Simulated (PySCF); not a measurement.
CH₂F₂, triplet, at the geometry of the source list (a higher spin typed on purpose: for a closed-shell molecule this is an excited state); PBE/cc-pVDZ (PySCF).

Input for PySCF:
```python
from pyscf import gto, scf, dft

mol = gto.Mole()
mol.atom = '''
    F    -1.066300   -0.744400   -0.067500
    C    -0.002300    0.074600    0.008200
    F     1.109400   -0.676100   -0.088800
    H    -0.008300    0.572800    0.987100
    H    -0.032500    0.773100   -0.839000
'''
mol.basis = 'cc-pvdz'
mol.charge = 0
mol.spin = 2
mol.verbose = 5
mol.build()

mf = dft.UKS(mol)
mf.xc = 'pbe'
mf.kernel()
mf.analyze()
```

Task: Predict the main parts of the log of this PySCF run.

Result: 
```
PySCF version 2.14.0

[INPUT] verbose = 5
[INPUT] max_memory = 4000
[INPUT] num. atoms = 5
[INPUT] num. electrons = 26
[INPUT] charge = 0
[INPUT] spin (= nelec alpha-beta = 2S) = 2
[INPUT] symmetry False subgroup None
[INPUT] Mole.unit = angstrom
[INPUT] Symbol           X                Y                Z      unit          X                Y                Z       unit  Magmom
[...]
[INPUT] ---------------- BASIS SET ----------------
[INPUT] l, kappa, [nprim/nctr], expnt,             c_1 c_2 ...
[INPUT] H
[...]
                                1.962             0.137977
                                0.4446            0.478148
[...]
[INPUT] F
[...]
                                2207              0.005553 -0.001308
                                502.8             0.028267 -0.006495
                                142.6             0.106444 -0.026691
                                46.47             0.286814 -0.07369
                                16.7              0.448641 -0.170776
                                6.356             0.264761 -0.112327
                                1.316             0.015333 0.562814
[...]
                                4.977             0.235718
                                1.347             0.508521
[...]
[INPUT] C
[...]
                                1000              0.005329 -0.001154
                                228               0.027077 -0.005725
                                64.71             0.101718 -0.023312
                                21.06             0.27474 -0.063955
                                7.495             0.448564 -0.149981
                                2.797             0.285074 -0.127262
                                0.5215            0.015204 0.544529
[...]
                                2.002             0.20948
                                0.5456            0.508557
[...]
nuclear repulsion = 77.8198093888014
number of shells = 21
number of NR pGTOs = 92
number of NR cGTOs = 52
basis = cc-pvdz
ecp = {}

******** <class 'pyscf.dft.uks.UKS'> ********
method = UKS
initial guess = minao
damping factor = 0
level_shift factor = 0
DIIS = <class 'pyscf.scf.diis.CDIIS'>
diis_start_cycle = 1
diis_space = 8
diis_damp = 0
SCF conv_tol = 1e-09
SCF conv_tol_grad = None
SCF max_cycles = 50
direct_scf = True
direct_scf_tol = 1e-13
number electrons alpha = 14  beta = 12
XC library pyscf.dft.libxc version 7.1.2
    S. Lehtola, C. Steigemann, M. J. T. Oliveira, and M. A. L. Marques,  SoftwareX 7, 1–5 (2018)
XC functionals = pbe
    J. P. Perdew, K. Burke, and M. Ernzerhof,  Phys. Rev. Lett. 77, 3865 (1996)
    J. P. Perdew, K. Burke, and M. Ernzerhof,  Phys. Rev. Lett. 78, 1396 (1997)
    J. P. Perdew, K. Burke, and M. Ernzerhof,  Phys. Rev. Lett. 77, 3865 (1996)
    J. P. Perdew, K. Burke, and M. Ernzerhof,  Phys. Rev. Lett. 78, 1396 (1997)
radial grids:
    Treutler-Ahlrichs [JCP 102, 346 (1995); DOI:10.1063/1.469408] (M4) radial grids

becke partition: Becke, JCP 88, 2547 (1988); DOI:10.1063/1.454033
pruning grids: <function nwchem_prune>
grids dens level: 3
symmetrized grids: False
atomic radii adjust function: <function treutler_atomic_radii_adjust>
small_rho_cutoff = 0
Set gradient conv threshold to 3.16228e-05
atom F rad-grids = 75, ang-grids = [ 50  50  50  50  50  50  50  50  50  50  50  50  50  50  50  50  50  50
  50  50  50  50  86  86  86  86  86  86  86  86  86 266 266 266 266 266
 266 302 302 302 302 302 302 302 302 302 302 302 302 302 302 302 302 302
 302 302 266 266 266 266 266 266 266 266 266 266 266 266 266 266 266 266
 266 266 266]
atom C rad-grids = 75, ang-grids = [ 50  50  50  50  50  50  50  50  50  50  50  50  50  50  50  50  50  50
  50  50  50  50  86  86  86  86  86  86  86  86  86  86 266 266 266 266
 266 266 302 302 302 302 302 302 302 302 302 302 302 302 302 302 302 302
 302 302 302 302 266 266 266 266 266 266 266 266 266 266 266 266 266 266
 266 266 266]
[...]
converged SCF energy = -238.416847094496  <S^2> = 2.0012065  2S+1 = 3.0008042
Total Energy =                        -238.416847094495552
[...]
1 C 2py         -0.00179   0.00026
1 C 2pz         -0.00020  -0.00008
1 C 3px          0.00191  -0.07147
1 C 3py         -0.06010  -0.00235
1 C 3pz         -0.00661   0.00069
1 C 3dxy        -0.01213  -0.21604
1 C 3dyz         0.00377   0.00137
1 C 3dz^2        0.09591   0.00055
1 C 3dxz         0.00348  -0.02385
1 C 3dx2-y2     -0.19868   0.01312
2 F 1s           0.00037  -0.00035
2 F 2s          -0.00083   0.00006
2 F 3s           0.12805  -0.14373
2 F 2px         -0.00156  -0.00078
2 F 2py         -0.00277  -0.00202
2 F 2pz         -0.00028  -0.00021
2 F 3px         -0.06123   0.08334
2 F 3py          0.07575  -0.04991
2 F 3pz          0.00911  -0.00657
2 F 3dxy        -0.56186   0.51584
2 F 3dyz         0.08456  -0.02733
2 F 3dz^2       -0.30283   0.28080
2 F 3dxz        -0.06643   0.06704
2 F 3dx2-y2     -0.16870  -0.30327
3 H 1s           0.00224   0.00000
3 H 2s           0.01837   0.00002
3 H 2px          0.00033   0.01503
3 H 2py         -0.01155   0.00046
3 H 2pz         -0.00094  -0.00017
4 H 1s           0.00224   0.00000
4 H 2s           0.01837   0.00002
4 H 2px          0.00032   0.01503
4 H 2py         -0.01148   0.00045
4 H 2pz         -0.00160  -0.00013

To work with the spin densities directly, `use mulliken_meta_spin()` only printing them here.

 ** Mulliken spin pop alpha/beta on meta-lowdin orthogonal AOs **
 ** Mulliken Spin Density (per AO)  **
spin_pop of  0 F 1s       -0.00000
spin_pop of  0 F 2s        0.00408
spin_pop of  0 F 3s        0.00004
spin_pop of  0 F 2px       0.00160
spin_pop of  0 F 2py       0.00072
spin_pop of  0 F 2pz       0.24701
spin_pop of  0 F 3px       0.00039
spin_pop of  0 F 3py       0.00010
spin_pop of  0 F 3pz       0.00048
spin_pop of  0 F 3dxy      0.00004
spin_pop of  0 F 3dyz     -0.00001
spin_pop of  0 F 3dz^2     0.00008
spin_pop of  0 F 3dxz      0.00001
spin_pop of  0 F 3dx2-y2    0.00002
spin_pop of  1 C 1s       -0.00000
spin_pop of  1 C 2s        0.06960
spin_pop of  1 C 3s        0.00167
spin_pop of  1 C 2px       0.00486
spin_pop of  1 C 2py       0.16981
spin_pop of  1 C 2pz       0.19266
spin_pop of  1 C 3px       0.00012
spin_pop of  1 C 3py       0.01189
spin_pop of  1 C 3pz       0.00601
spin_pop of  1 C 3dxy     -0.00027
spin_pop of  1 C 3dyz      0.00185
spin_pop of  1 C 3dz^2     0.00030
spin_pop of  1 C 3dxz     -0.00031
spin_pop of  1 C 3dx2-y2    0.00065
spin_pop of  2 F 1s       -0.00000
spin_pop of  2 F 2s        0.00409
spin_pop of  2 F 3s        0.00004
spin_pop of  2 F 2px       0.00100
spin_pop of  2 F 2py       0.00134
spin_pop of  2 F 2pz       0.24704
spin_pop of  2 F 3px       0.00039
spin_pop of  2 F 3py       0.00010
spin_pop of  2 F 3pz       0.00048
spin_pop of  2 F 3dxy      0.00006
spin_pop of  2 F 3dyz     -0.00000
spin_pop of  2 F 3dz^2     0.00007
spin_pop of  2 F 3dxz      0.00000
spin_pop of  2 F 3dx2-y2    0.00001
spin_pop of  3 H 1s        0.34507
spin_pop of  3 H 2s        0.16806
spin_pop of  3 H 2px      -0.00001
spin_pop of  3 H 2py       0.00055
spin_pop of  3 H 2pz       0.00226
spin_pop of  4 H 1s        0.34514
spin_pop of  4 H 2s        0.16810
spin_pop of  4 H 2px      -0.00001
spin_pop of  4 H 2py       0.00029
spin_pop of  4 H 2pz       0.00252
 ** Mulliken Spin Density (per atom)  **
spin density of  0 F =      0.25456
spin density of  1 C =      0.45886
spin density of  2 F =      0.25462
spin density of  3 H =      0.51592
spin density of  4 H =      0.51604
 ** Mulliken pop alpha/beta on meta-lowdin orthogonal AOs **
 ** Mulliken pop       alpha | beta **
In total            14.00000 | 12.00000
 ** Mulliken atomic charges   ( Nelec_alpha | Nelec_beta ) **
charge of  0F =     -0.06502  (     4.65979      4.40523 )
charge of  1C =      0.28045  (     3.08920      2.63034 )
charge of  2F =     -0.06505  (     4.65983      4.40522 )
charge of  3H =     -0.07516  (     0.79554      0.27962 )
charge of  4H =     -0.07523  (     0.79563      0.27960 )
Dipole moment(X, Y, Z, Debye):  0.03651, -1.22812, -0.13467
```
